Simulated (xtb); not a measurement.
xtb input (GFN2-xTB):

```bash
xtb mol.xyz --gfn 2 --ohess tight --chrg -1 --uhf 1
```
mol.xyz:
```
7

C     -0.94648537    -0.09903776    -0.10035211
C      0.48024036     0.00850638     0.08368003
C      1.66172209     0.12365981     0.20851451
H     -1.14943086    -0.97869424    -0.72205752
H     -1.36382373     0.79726584    -0.62888461
H     -1.43011014    -0.24711911     0.86451930
H      2.72850526     0.26844895     0.38916769
```

Output (the propyne radical anion does not stay intact in this optimisation: one methyl hydrogen, atom 5, leaves its carbon and carries a charge of −0.68 e, so the energies and frequencies below are those of a hydride-like H bound loosely to a propargyl fragment):

```
-----------------------------------------------------------
     |                   =====================                   |
     |                           x T B                           |
     |                   =====================                   |
     |                         S. Grimme                         |
     |          Mulliken Center for Theoretical Chemistry        |
     |                    University of Bonn                     |
      -----------------------------------------------------------

   xtb is free software: you can redistribute it and/or modify it under
   the terms of the GNU Lesser General Public License as published by
   the Free Software Foundation, either version 3 of the License, or
   (at your option) any later version.

   xtb is distributed in the hope that it will be useful,
   but WITHOUT ANY WARRANTY; without even the implied warranty of
   MERCHANTABILITY or FITNESS FOR A PARTICULAR PURPOSE.  See the
   GNU Lesser General Public License for more details.

   Cite this work as:
   * C. Bannwarth, E. Caldeweyher, S. Ehlert, A. Hansen, P. Pracht,
     J. Seibert, S. Spicher, S. Grimme, WIREs Comput. Mol. Sci., 2020, 11,
     e01493. DOI: 10.1002/wcms.1493

   for GFN2-xTB:
   * C. Bannwarth, S. Ehlert and S. Grimme., J. Chem. Theory Comput., 2019,
     15, 1652-1671. DOI: 10.1021/acs.jctc.8b01176
   for GFN1-xTB:
   * S. Grimme, C. Bannwarth, P. Shushkov, J. Chem. Theory Comput., 2017,
     13, 1989-2009. DOI: 10.1021/acs.jctc.7b00118
   for GFN0-xTB:
   * P. Pracht, E. Caldeweyher, S. Ehlert, S. Grimme, ChemRxiv, 2019, preprint.
     DOI: 10.26434/chemrxiv.8326202.v1
   for GFN-FF:
   * S. Spicher and S. Grimme, Angew. Chem. Int. Ed., 2020, 59, 15665-15673.
     DOI: 10.1002/anie.202004239

   for ALPB and GBSA implicit solvation:
   * S. Ehlert, M. Stahn, S. Spicher, S. Grimme, J. Chem. Theory Comput.,
     2021, 17, 4250-4261. DOI: 10.1021/acs.jctc.1c00471

   for ddCOSMO and CPCM-X implicit solvation:
   * M. Stahn, S. Ehlert, S. Grimme, J. Phys. Chem. A,
     2023, XX, XXXX-XXXX. DOI: 10.1021/acs.jpca.3c04382

   for DFT-D4:
   * E. Caldeweyher, C. Bannwarth and S. Grimme, J. Chem. Phys., 2017,
     147, 034112. DOI: 10.1063/1.4993215
   * E. Caldeweyher, S. Ehlert, A. Hansen, H. Neugebauer, S. Spicher,
     C. Bannwarth and S. Grimme, J. Chem. Phys., 2019, 150, 154122.
     DOI: 10.1063/1.5090222
   * E. Caldeweyher, J.-M. Mewes, S. Ehlert and S. Grimme, Phys. Chem. Chem. Phys.
     2020, 22, 8499-8512. DOI: 10.1039/D0CP00502A

   for sTDA-xTB:
   * S. Grimme and C. Bannwarth, J. Chem. Phys., 2016, 145, 054103.
     DOI: 10.1063/1.4959605

   in the mass-spec context:
   * V. Asgeirsson, C. Bauer and S. Grimme, Chem. Sci., 2017, 8, 4879.
[...]

      molecular mass/u    :       40.0639707
   center of mass at/Å    :        0.4431638      -0.1844509       0.1154178
  moments of inertia/u·Å² :        0.6033730E+01   0.5799754E+02   0.6061499E+02
rotational constants/cm⁻¹ :        0.2793899E+01   0.2906612E+00   0.2781099E+00

 * 4 selected distances

     #   Z          #   Z                                           value/Å
     1   6 C        2   6 C                                       1.3578891 (max)
     2   6 C        3   6 C                                       1.2240212
     1   6 C        4   1 H                                       1.0748367
     1   6 C        6   1 H                                       1.0747387 (min)

 * 2 distinct bonds (by element types)

   Z      Z             #   av. dist./Å        max./Å        min./Å
   1 H    6 C           2     1.0747877     1.0748367     1.0747387
   6 C    6 C           2     1.2909551     1.3578891     1.2240212

           -------------------------------------------------
          |               Frequency Printout                |
           -------------------------------------------------
 projected vibrational frequencies (cm⁻¹)
eigval :       -0.00    -0.00    -0.00    -0.00     0.00     0.00
eigval :      263.86   287.32   340.03   430.34   490.01   492.13
eigval :      621.94   719.40   978.68  1148.94  1410.95  2116.31
eigval :     3096.00  3108.94  3290.05
 reduced masses (amu)
   1:  7.40   2:  7.13   3:  8.77   4: 10.13   5:  8.13   6:  9.64   7:  4.11   8:  9.70
   9:  7.93  10:  5.08  11:  1.64  12:  2.80  13:  2.09  14:  1.15  15:  4.48  16:  9.36
  17:  3.51  18: 11.30  19:  1.44  20:  2.11  21:  2.30
 IR intensities (km·mol⁻¹)
   1: 34.68   2:151.04   3: 41.20   4: 40.11   5: 59.50   6: 51.67   7:228.69   8: 29.51
   9:234.68  10:337.59  11: 78.43  12: 22.92  13:  2.94  14:405.95  15:  0.00  16:  4.11
  17:  0.40  18:165.21  19: 49.51  20: 90.85  21: 72.81
 Raman intensities (Ä⁴*amu⁻¹)
   1:  0.00   2:  0.00   3:  0.00   4:  0.00   5:  0.00   6:  0.00   7:  0.00   8:  0.00
Molecule has the following symmetry elements: (sigma)
It seems to be the Cs point group
   9:  0.00  10:  0.00  11:  0.00  12:  0.00  13:  0.00  14:  0.00  15:  0.00  16:  0.00
  17:  0.00  18:  0.00  19:  0.00  20:  0.00  21:  0.00
 output can be read by thermo (or use thermo option).
 writing <g98.out> molden fake output.
 recommended (thermochemical) frequency scaling factor: 1.0
           -------------------------------------------------
          |             Thermodynamic Functions             |
           -------------------------------------------------

cs  symmetry found (for desy threshold:  0.10E+00) used in thermo

          ...................................................
          :                      SETUP                      :
          :.................................................:
          :  # frequencies                          15      :
          :  # imaginary freq.                       0      :
          :  linear?                             false      :
          :  only rotor calc.                    false      :
          :  symmetry                               cs      :
          :  rotational number                       1      :
          :  scaling factor                  1.0000000      :
          :  rotor cutoff                   50.0000000 cm⁻¹ :
          :  imag. cutoff                  -20.0000000 cm⁻¹ :
          :.................................................:

    mode    ω/cm⁻¹     T·S(HO)/kcal·mol⁻¹    T·S(FR)/kcal·mol⁻¹   T·S(vib)
   ------------------------------------------------------------------------
       1    263.86    -0.48781 ( 99.87%)    -0.56333 (  0.13%)    -0.48790
       2    287.32    -0.44416 ( 99.91%)    -0.53814 (  0.09%)    -0.44425
   ------------------------------------------------------------------------

   temp. (K)  partition function   enthalpy   heat capacity  entropy
                                   cal/mol     cal/K/mol   cal/K/mol   J/K/mol
 298.15  VIB   3.52                 1468.407     11.504      7.427
         ROT  0.111E+05              888.752      2.981     21.496
         INT  0.392E+05             2357.160     14.485     28.923
         TR   0.245E+27             1481.254      4.968     36.975
         TOT                        3838.4135    19.4530    65.8975   275.7153

       T/K    H(0)-H(T)+PV         H(T)/Eh          T*S/Eh         G(T)/Eh
   ------------------------------------------------------------------------
    298.15    0.611690E-02    0.489348E-01    0.313100E-01    0.176248E-01
   ------------------------------------------------------------------------

         :::::::::::::::::::::::::::::::::::::::::::::::::::::
         ::                  THERMODYNAMIC                  ::
         :::::::::::::::::::::::::::::::::::::::::::::::::::::
         :: total free energy          -8.434048123824 Eh   ::
         ::.................................................::
         :: total energy               -8.451672914813 Eh   ::
         :: zero point energy           0.042817936635 Eh   ::
         :: G(RRHO) w/o ZPVE           -0.025193145646 Eh   ::
         :: G(RRHO) contrib.            0.017624790989 Eh   ::
         :::::::::::::::::::::::::::::::::::::::::::::::::::::

optimized geometry written to: xtbopt.xyz

           -------------------------------------------------
          | TOTAL ENERGY               -8.451672914813 Eh   |
          | TOTAL ENTHALPY             -8.402738076921 Eh   |
          | TOTAL FREE ENERGY          -8.434048123824 Eh   |
          | GRADIENT NORM               0.000117135978 Eh/α |
          | HOMO-LUMO GAP               3.609580190379 eV   |
           -------------------------------------------------

------------------------------------------------------------------------
------------------------------------------------------------------------
 total:
 SCF:
Note: The following floating-point exceptions are signalling: IEEE_UNDERFLOW_FLAG IEEE_DENORMAL
normal termination of xtb
 ANC optimizer:
 analytical hessian:
```
